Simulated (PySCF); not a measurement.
For rock-salt MgO, PBE (GTH pseudopotentials, Gaussian basis; PySCF) gives:

* **lattice constant a**: 4.256 Å
* **bulk modulus**: 152 GPa

Q: What does MP2 (GTH pseudopotentials, Gaussian basis; PySCF) give for the same quantities?

A: 
- lattice constant a: 4.243 Å (0.3 % smaller, which is not resolved: each lattice constant is uncertain by about 0.02 Å from k-mesh and basis)
- bulk modulus: 153 GPa (is nearly the same)

For comparison: lattice constant a 4.189 Å (measured, static lattice: zero-point anharmonic expansion removed; as tabulated in Mejia-Rodriguez and Trickey (2018), arXiv:1807.09216); bulk modulus 170 GPa (measured, 0 K value with the zero-point phonon effect removed; as tabulated in Mejia-Rodriguez and Trickey (2018), arXiv:1807.09216).

Changes are worked out from the printed values.

Unless a cell is named, each level is at its own relaxed cell (PBE 9.63, MP2 9.55 Å³/atom).
